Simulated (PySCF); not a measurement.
# Solver options tried on PS

Do solver options change the result for PS, or only the number of cycles?

The runs use PySCF 2.14.0; each script names its method and basis.

4 further runs of the same task are left out: 4 that didn't finish.

## (1) The system as given

PS: 2 atoms, charge 0, spin multiplicity 2.

Bond lengths: P1–S2 1.937 Å.

## (2) The base run

The input, input.py:

```python
from pyscf import gto, dft
from pyscf.geomopt.geometric_solver import optimize

mol = gto.M(
    atom='P 0 0 0; S 0 0 1.937',
    basis='6-311g**',
    charge=0,
    spin=1,
    verbose=4,
)
mf = dft.UKS(mol, xc='b3lyp5')
mf.kernel()
g = mf.nuc_grad_method()
g.grid_response = True
mol_eq = optimize(g.as_scanner(), maxsteps=30)
print('optimised geometry (angstrom)')
print(mol_eq.tostring('raw'))
print('orbital energies (hartree):', [e[max(0, n-3):n+3].round(4) for e, n in zip(mf.mo_energy, mol.nelec)])
```

Started as:

```sh
$ OMP_NUM_THREADS=1 python input.py
```

The log of this run is left out.

Base result: at the starting geometry E(SCF) = -739.445921 Eh, 12 cycles, ⟨S²⟩ = 0.754, optimised bond 1.918 Å in 4 steps; the optimisation lowers the energy by 0.006 eV.

## (3) Convergence threshold 1e-07 hartree

Variant 1 changes convergence threshold: default → 1e-07 hartree.

input.py, as its differences from that of step 2:

```diff
@@ -11,2 +11,3 @@
 mf = dft.UKS(mol, xc='b3lyp5')
+mf.conv_tol = 1e-07
 mf.kernel()
```

Started as:

```sh
$ OMP_NUM_THREADS=1 python input.py
```

Log:

```text
PySCF version 2.14.0

[INPUT] verbose = 4
[INPUT] num. atoms = 2
[INPUT] num. electrons = 31
[INPUT] charge = 0
[INPUT] spin (= nelec alpha-beta = 2S) = 1
[INPUT] symmetry False subgroup None
[INPUT] Mole.unit = angstrom
[INPUT] Symbol           X                Y                Z      unit          X                Y                Z       unit  Magmom
[INPUT]  1 P      0.000000000000   0.000000000000   0.000000000000 AA    0.000000000000   0.000000000000   0.000000000000 Bohr   0.0
[INPUT]  2 S      0.000000000000   0.000000000000   1.937000000000 AA    0.000000000000   0.000000000000   3.660399503283 Bohr   0.0

nuclear repulsion = 65.5666136400619
number of shells = 24
number of NR pGTOs = 90
number of NR cGTOs = 52
basis = 6-311g**
ecp = {}

******** <class 'pyscf.dft.uks.UKS'> ********
method = UKS
initial guess = minao
damping factor = 0
level_shift factor = 0
DIIS = <class 'pyscf.scf.diis.CDIIS'>
diis_start_cycle = 1
diis_space = 8
diis_damp = 0
SCF conv_tol = 1e-07
SCF conv_tol_grad = None
SCF max_cycles = 50
direct_scf = True
direct_scf_tol = 1e-13
number electrons alpha = 16  beta = 15
XC library pyscf.dft.libxc version 7.0.0
    S. Lehtola, C. Steigemann, M. J.T. Oliveira, and M. A.L. Marques.,  SoftwareX 7, 1–5 (2018)
XC functionals = b3lyp5
    P. A. M. Dirac.,  Math. Proc. Cambridge Philos. Soc. 26, 376 (1930)
    F. Bloch.,  Z. Phys. 57, 545 (1929)
    A. D. Becke.,  Phys. Rev. A 38, 3098 (1988)
    C. Lee, W. Yang, and R. G. Parr.,  Phys. Rev. B 37, 785 (1988)
    B. Miehlich, A. Savin, H. Stoll, and H. Preuss.,  Chem. Phys. Lett. 157, 200 (1989)
    S. H. Vosko, L. Wilk, and M. Nusair.,  Can. J. Phys. 58, 1200 (1980)
radial grids:
    Treutler-Ahlrichs [JCP 102, 346 (1995); DOI:10.1063/1.469408] (M4) radial grids

becke partition: Becke, JCP 88, 2547 (1988); DOI:10.1063/1.454033
pruning grids: <function nwchem_prune>
grids dens level: 3
symmetrized grids: False
atomic radii adjust function: <function treutler_atomic_radii_adjust>
small_rho_cutoff = 0
Set gradient conv threshold to 0.000316228
tot grids = 38064
init E= -739.512000303657

[... the frontier-level lines of each cycle are left out ...]

cycle= 1 E= -739.421879833961  delta_E= 0.0901  |g|= 0.216  |ddm|= 1.17
cycle= 2 E= -739.231458796356  delta_E= 0.19  |g|= 0.562  |ddm|= 0.673
cycle= 3 E= -739.444632421807  delta_E= -0.213  |g|= 0.0478  |ddm|= 0.546
cycle= 4 E= -739.445887066271  delta_E= -0.00125  |g|= 0.00637  |ddm|= 0.0465
cycle= 5 E= -739.445914588447  delta_E= -2.75e-05  |g|= 0.00147  |ddm|= 0.00895
cycle= 6 E= -739.445918495115  delta_E= -3.91e-06  |g|= 0.000635  |ddm|= 0.00356
cycle= 7 E= -739.445920173932  delta_E= -1.68e-06  |g|= 0.000353  |ddm|= 0.00237
cycle= 8 E= -739.445920913547  delta_E= -7.4e-07  |g|= 0.000202  |ddm|= 0.00166
cycle= 9 E= -739.445921296476  delta_E= -3.83e-07  |g|= 6.45e-05  |ddm|= 0.00178
cycle= 10 E= -739.445921332232  delta_E= -3.58e-08  |g|= 2.5e-05  |ddm|= 0.000596
Extra cycle  E= -739.445921330868  delta_E= 1.36e-09  |g|= 5.88e-05  |ddm|= 9.1e-05
converged SCF energy = -739.445921330868  <S^2> = 0.75365533  2S+1 = 2.003652
Create scanner for <class 'pyscf.grad.uks.Gradients'>
Create scanner for <class 'pyscf.dft.uks.UKS'>
input.py

Current date and time:

#|     Arguments passed to driver run_optimizer():      |#
logIni                    <dir>
maxiter                   30
----------------------------------------------------------
Custom engine selected.
Bonds will be generated from interatomic distances less than 1.20 times sum of covalent radii
6 internal coordinates being used (instead of 6 Cartesians)
Internal coordinate system (atoms numbered from 1):
Distance 1-2
Translation-X 1-2
Translation-Y 1-2
Translation-Z 1-2
Rotation-A 1-2
Rotation-B 1-2
Rotation-C 1-2
> ===== Optimization Info: ====
> Job type: Energy minimization
> Maximum number of optimization cycles: 30
> Initial / maximum trust radius (Angstrom): 0.100 / 0.300
> Convergence Criteria:
> Will converge when all 5 criteria are reached:
>  |Delta-E| < 1.00e-06
>  RMS-Grad  < 3.00e-04
>  Max-Grad  < 4.50e-04
>  RMS-Disp  < 1.20e-03
>  Max-Disp  < 1.80e-03
> === End Optimization Info ===

Geometry optimization cycle 1
Cartesian coordinates (Angstrom)
 Atom        New coordinates             dX        dY        dZ
   P   0.000000   0.000000   0.000000    0.000000  0.000000  0.000000
   S   0.000000   0.000000   1.937000    0.000000  0.000000  0.000000

WARN: Mole.unit (angstrom) is changed to Bohr

New geometry
   1 P      0.000000000000   0.000000000000   0.000000000000 AA    0.000000000000   0.000000000000   0.000000000000 Bohr
   2 S      0.000000000000   0.000000000000   1.937000000000 AA    0.000000000000   0.000000000000   3.660399503283 Bohr

******** <class 'pyscf.scf.hf.UKS_Scanner'> ********
method = UKS_Scanner
initial guess = minao
damping factor = 0
level_shift factor = 0
DIIS = <class 'pyscf.scf.diis.CDIIS'>
diis_start_cycle = 1
diis_space = 8
diis_damp = 0
SCF conv_tol = 1e-07
SCF conv_tol_grad = None
SCF max_cycles = 50
direct_scf = True
direct_scf_tol = 1e-13
number electrons alpha = 16  beta = 15
XC library pyscf.dft.libxc version 7.0.0
    S. Lehtola, C. Steigemann, M. J.T. Oliveira, and M. A.L. Marques.,  SoftwareX 7, 1–5 (2018)
XC functionals = b3lyp5
    P. A. M. Dirac.,  Math. Proc. Cambridge Philos. Soc. 26, 376 (1930)
    F. Bloch.,  Z. Phys. 57, 545 (1929)
    A. D. Becke.,  Phys. Rev. A 38, 3098 (1988)
    C. Lee, W. Yang, and R. G. Parr.,  Phys. Rev. B 37, 785 (1988)
    B. Miehlich, A. Savin, H. Stoll, and H. Preuss.,  Chem. Phys. Lett. 157, 200 (1989)
    S. H. Vosko, L. Wilk, and M. Nusair.,  Can. J. Phys. 58, 1200 (1980)
radial grids:
    Treutler-Ahlrichs [JCP 102, 346 (1995); DOI:10.1063/1.469408] (M4) radial grids

becke partition: Becke, JCP 88, 2547 (1988); DOI:10.1063/1.454033
pruning grids: <function nwchem_prune>
grids dens level: 3
symmetrized grids: False
atomic radii adjust function: <function treutler_atomic_radii_adjust>
small_rho_cutoff = 0
Set gradient conv threshold to 0.000316228
tot grids = 38064
init E= -739.445921330868
cycle= 1 E= -739.445921314328  delta_E= 1.65e-08  |g|= 0.000169  |ddm|= 0.000216
Extra cycle  E= -739.445921179559  delta_E= 1.35e-07  |g|= 0.000479  |ddm|= 0.000607
converged SCF energy = -739.445921179559  <S^2> = 0.75365803  2S+1 = 2.0036547

******** <class 'pyscf.grad.rhf.Gradients_Scanner'> for <class 'pyscf.scf.hf.UKS_Scanner'> ********
unit = Eh/Bohr
grid_response = True
--------------- UKS_Scanner gradients ---------------
         x                y                z
0 P    -0.0000000000    -0.0000000000    -0.0108995757
1 S     0.0000000000     0.0000000000     0.0108995757
----------------------------------------------
cycle 1: E = -739.44592118  dE = -739.446  norm(grad) = 0.0154143
Step    0 : Gradient = 1.090e-02/1.090e-02 (rms/max) Energy = -739.4459211796
Hessian Eigenvalues: 5.00000e-02 5.00000e-02 5.00000e-02 ... 5.00000e-02 5.00000e-02 4.29431e-01

Geometry optimization cycle 2
Cartesian coordinates (Angstrom)
 Atom        New coordinates             dX        dY        dZ
   P   0.000000   0.000000   0.006716    0.000000  0.000000  0.006716
   S  -0.000000  -0.000000   1.930284   -0.000000 -0.000000 -0.006716
New geometry
   1 P      0.000000000000   0.000000000000   0.006715645078 AA    0.000000000000   0.000000000000   0.012690729948 Bohr
   2 S     -0.000000000000  -0.000000000000   1.930284354922 AA   -0.000000000000  -0.000000000000   3.647708773335 Bohr

******** <class 'pyscf.scf.hf.UKS_Scanner'> ********
method = UKS_Scanner
initial guess = minao
damping factor = 0
level_shift factor = 0
DIIS = <class 'pyscf.scf.diis.CDIIS'>
diis_start_cycle = 1
diis_space = 8
diis_damp = 0
SCF conv_tol = 1e-07
SCF conv_tol_grad = None
SCF max_cycles = 50
direct_scf = True
direct_scf_tol = 1e-13
number electrons alpha = 16  beta = 15
XC library pyscf.dft.libxc version 7.0.0
    S. Lehtola, C. Steigemann, M. J.T. Oliveira, and M. A.L. Marques.,  SoftwareX 7, 1–5 (2018)
XC functionals = b3lyp5
    P. A. M. Dirac.,  Math. Proc. Cambridge Philos. Soc. 26, 376 (1930)
    F. Bloch.,  Z. Phys. 57, 545 (1929)
    A. D. Becke.,  Phys. Rev. A 38, 3098 (1988)
    C. Lee, W. Yang, and R. G. Parr.,  Phys. Rev. B 37, 785 (1988)
    B. Miehlich, A. Savin, H. Stoll, and H. Preuss.,  Chem. Phys. Lett. 157, 200 (1989)
    S. H. Vosko, L. Wilk, and M. Nusair.,  Can. J. Phys. 58, 1200 (1980)
radial grids:
    Treutler-Ahlrichs [JCP 102, 346 (1995); DOI:10.1063/1.469408] (M4) radial grids

becke partition: Becke, JCP 88, 2547 (1988); DOI:10.1063/1.454033
pruning grids: <function nwchem_prune>
grids dens level: 3
symmetrized grids: False
atomic radii adjust function: <function treutler_atomic_radii_adjust>
small_rho_cutoff = 0
Set gradient conv threshold to 0.000316228
tot grids = 38064
init E= -739.451772201617
cycle= 1 E= -739.446075888031  delta_E= 0.0057  |g|= 0.00633  |ddm|= 0.0172
cycle= 2 E= -739.445982505349  delta_E= 9.34e-05  |g|= 0.0135  |ddm|= 0.0198
cycle= 3 E= -739.446100311769  delta_E= -0.000118  |g|= 0.00265  |ddm|= 0.0144
cycle= 4 E= -739.446104696397  delta_E= -4.38e-06  |g|= 0.000338  |ddm|= 0.00288
cycle= 5 E= -739.446104768187  delta_E= -7.18e-08  |g|= 4.27e-05  |ddm|= 0.000353
Extra cycle  E= -739.446104775592  delta_E= -7.4e-09  |g|= 3.21e-05  |ddm|= 0.000147
converged SCF energy = -739.446104775592  <S^2> = 0.7535335  2S+1 = 2.0035304

******** <class 'pyscf.grad.rhf.Gradients_Scanner'> for <class 'pyscf.scf.hf.UKS_Scanner'> ********
unit = Eh/Bohr
grid_response = True
--------------- UKS_Scanner gradients ---------------
         x                y                z
0 P     0.0000000000    -0.0000000000    -0.0034426877
1 S    -0.0000000000     0.0000000000     0.0034426877
----------------------------------------------
cycle 2: E = -739.446104776  dE = -0.000183596  norm(grad) = 0.0048687
Step    1 : Displace = 6.716e-03/6.716e-03 (rms/max) Trust = 1.000e-01 (=) Grad = 3.443e-03/3.443e-03 (rms/max) E (change) = -739.4461047756 (-1.836e-04) Quality = 1.327
Hessian Eigenvalues: 5.00000e-02 5.00000e-02 5.00000e-02 ... 5.00000e-02 5.00000e-02 2.93793e-01

Geometry optimization cycle 3
Cartesian coordinates (Angstrom)
 Atom        New coordinates             dX        dY        dZ
   P   0.000000   0.000000   0.009816   -0.000000  0.000000  0.003100
   S  -0.000000  -0.000000   1.927184    0.000000 -0.000000 -0.003100
New geometry
   1 P      0.000000000000   0.000000000000   0.009816116644 AA    0.000000000000   0.000000000000   0.018549772064 Bohr
   2 S     -0.000000000000  -0.000000000000   1.927183883358 AA   -0.000000000000  -0.000000000000   3.641849731222 Bohr

******** <class 'pyscf.scf.hf.UKS_Scanner'> ********
method = UKS_Scanner
initial guess = minao
damping factor = 0
level_shift factor = 0
DIIS = <class 'pyscf.scf.diis.CDIIS'>
diis_start_cycle = 1
diis_space = 8
diis_damp = 0
SCF conv_tol = 1e-07
SCF conv_tol_grad = None
SCF max_cycles = 50
direct_scf = True
direct_scf_tol = 1e-13
number electrons alpha = 16  beta = 15
XC library pyscf.dft.libxc version 7.0.0
    S. Lehtola, C. Steigemann, M. J.T. Oliveira, and M. A.L. Marques.,  SoftwareX 7, 1–5 (2018)
XC functionals = b3lyp5
    P. A. M. Dirac.,  Math. Proc. Cambridge Philos. Soc. 26, 376 (1930)
    F. Bloch.,  Z. Phys. 57, 545 (1929)
    A. D. Becke.,  Phys. Rev. A 38, 3098 (1988)
    C. Lee, W. Yang, and R. G. Parr.,  Phys. Rev. B 37, 785 (1988)
    B. Miehlich, A. Savin, H. Stoll, and H. Preuss.,  Chem. Phys. Lett. 157, 200 (1989)
    S. H. Vosko, L. Wilk, and M. Nusair.,  Can. J. Phys. 58, 1200 (1980)
radial grids:
    Treutler-Ahlrichs [JCP 102, 346 (1995); DOI:10.1063/1.469408] (M4) radial grids

becke partition: Becke, JCP 88, 2547 (1988); DOI:10.1063/1.454033
pruning grids: <function nwchem_prune>
grids dens level: 3
symmetrized grids: False
atomic radii adjust function: <function treutler_atomic_radii_adjust>
small_rho_cutoff = 0
Set gradient conv threshold to 0.000316228
tot grids = 38064
init E= -739.448738014711
cycle= 1 E= -739.446119293837  delta_E= 0.00262  |g|= 0.00254  |ddm|= 0.00788
cycle= 2 E= -739.446109340317  delta_E= 9.95e-06  |g|= 0.00469  |ddm|= 0.00741
cycle= 3 E= -739.446122771887  delta_E= -1.34e-05  |g|= 0.00136  |ddm|= 0.00536
cycle= 4 E= -739.446123928605  delta_E= -1.16e-06  |g|= 0.000165  |ddm|= 0.00144
cycle= 5 E= -739.446123947519  delta_E= -1.89e-08  |g|= 2.54e-05  |ddm|= 0.000179
Extra cycle  E= -739.446123950581  delta_E= -3.06e-09  |g|= 1.86e-05  |ddm|= 9.09e-05
converged SCF energy = -739.446123950581  <S^2> = 0.75345634  2S+1 = 2.0034534

******** <class 'pyscf.grad.rhf.Gradients_Scanner'> for <class 'pyscf.scf.hf.UKS_Scanner'> ********
unit = Eh/Bohr
grid_response = True
--------------- UKS_Scanner gradients ---------------
         x                y                z
0 P     0.0000000000     0.0000000000     0.0001880074
1 S    -0.0000000000    -0.0000000000    -0.0001880074
----------------------------------------------
cycle 3: E = -739.446123951  dE = -1.9175e-05  norm(grad) = 0.000265883
Step    2 : Displace = 3.100e-03/3.100e-03 (rms/max) Trust = 1.414e-01 (+) Grad = 1.880e-04/1.880e-04 (rms/max) E (change) = -739.4461239506 (-1.917e-05) Quality = 0.951
Hessian Eigenvalues: 5.00000e-02 5.00000e-02 5.00000e-02 ... 5.00000e-02 5.00000e-02 3.09837e-01

Geometry optimization cycle 4
Cartesian coordinates (Angstrom)
 Atom        New coordinates             dX        dY        dZ
   P  -0.000000   0.000000   0.009656   -0.000000 -0.000000 -0.000161
   S   0.000000  -0.000000   1.927344    0.000000  0.000000  0.000161
New geometry
   1 P     -0.000000000000   0.000000000000   0.009655565696 AA   -0.000000000000   0.000000000000   0.018246374743 Bohr
   2 S      0.000000000000  -0.000000000000   1.927344434305 AA    0.000000000000  -0.000000000000   3.642153128542 Bohr

******** <class 'pyscf.scf.hf.UKS_Scanner'> ********
method = UKS_Scanner
initial guess = minao
damping factor = 0
level_shift factor = 0
DIIS = <class 'pyscf.scf.diis.CDIIS'>
diis_start_cycle = 1
diis_space = 8
diis_damp = 0
SCF conv_tol = 1e-07
SCF conv_tol_grad = None
SCF max_cycles = 50
direct_scf = True
direct_scf_tol = 1e-13
number electrons alpha = 16  beta = 15
XC library pyscf.dft.libxc version 7.0.0
    S. Lehtola, C. Steigemann, M. J.T. Oliveira, and M. A.L. Marques.,  SoftwareX 7, 1–5 (2018)
XC functionals = b3lyp5
    P. A. M. Dirac.,  Math. Proc. Cambridge Philos. Soc. 26, 376 (1930)
    F. Bloch.,  Z. Phys. 57, 545 (1929)
    A. D. Becke.,  Phys. Rev. A 38, 3098 (1988)
    C. Lee, W. Yang, and R. G. Parr.,  Phys. Rev. B 37, 785 (1988)
    B. Miehlich, A. Savin, H. Stoll, and H. Preuss.,  Chem. Phys. Lett. 157, 200 (1989)
    S. H. Vosko, L. Wilk, and M. Nusair.,  Can. J. Phys. 58, 1200 (1980)
radial grids:
    Treutler-Ahlrichs [JCP 102, 346 (1995); DOI:10.1063/1.469408] (M4) radial grids

becke partition: Becke, JCP 88, 2547 (1988); DOI:10.1063/1.454033
pruning grids: <function nwchem_prune>
grids dens level: 3
symmetrized grids: False
atomic radii adjust function: <function treutler_atomic_radii_adjust>
small_rho_cutoff = 0
Set gradient conv threshold to 0.000316228
tot grids = 38064
init E= -739.445989331462
cycle= 1 E= -739.446123996442  delta_E= -0.000135  |g|= 0.000132  |ddm|= 0.000422
cycle= 2 E= -739.446123978  delta_E= 1.84e-08  |g|= 0.000218  |ddm|= 0.000364
Extra cycle  E= -739.446123813949  delta_E= 1.64e-07  |g|= 0.000545  |ddm|= 0.000721
converged SCF energy = -739.446123813949  <S^2> = 0.75344549  2S+1 = 2.0034425

******** <class 'pyscf.grad.rhf.Gradients_Scanner'> for <class 'pyscf.scf.hf.UKS_Scanner'> ********
unit = Eh/Bohr
grid_response = True
--------------- UKS_Scanner gradients ---------------
         x                y                z
0 P    -0.0000000000    -0.0000000000     0.0000549823
1 S     0.0000000000     0.0000000000    -0.0000549823
----------------------------------------------
cycle 4: E = -739.446123814  dE = 1.36632e-07  norm(grad) = 7.77568e-05
Step    3 : Displace = 1.606e-04/1.606e-04 (rms/max) Trust = 2.000e-01 (+) Grad = 5.498e-05/5.498e-05 (rms/max) E (change) = -739.4461238139 (+1.366e-07) Quality = -2.395
Hessian Eigenvalues: 5.00000e-02 5.00000e-02 5.00000e-02 ... 5.00000e-02 5.00000e-02 3.09837e-01
Converged! =D

    #| If this code has benefited your research, please support us by citing: |#
    #| Wang, L.-P.; Song, C.C. (2016) "Geometry optimization made simple with |#
    #| translation and rotation coordinates", J. Chem, Phys. 144, 214108.     |#
    #|                                     |#
optimised geometry (angstrom)
P          -0.00000000        0.00000000        0.00965557
S           0.00000000       -0.00000000        1.92734443
orbital energies (hartree): [array([-0.3396, -0.3298, -0.2044, -0.1453,  0.0075,  0.1303]), array([-0.3391, -0.3256, -0.304 , -0.1364, -0.1102,  0.0145])]
```

Run time: 12 s. Hardware: 1 thread of Arm Neoverse V1, shared host.

Outcome: at the starting geometry E(SCF) = -739.445921 Eh (no change), 10 cycles, ⟨S²⟩ = 0.754, optimised bond 1.918 Å in 4 steps; the optimisation lowers the energy by 0.006 eV.

Relaxation path:

| step | energy from step 1 (hartree) |
| --- | --- |
| 1 | 0.000000 |
| 2 | -0.000184 |
| 3 | -0.000203 |
| 4 | -0.000203 |

The bond:

| bond | before (Å) | after (Å) | change (Å) |
| --- | --- | --- | --- |
| P1–S2 | 1.937 | 1.918 | -0.019 |

(Continued in part 2 of 4.)
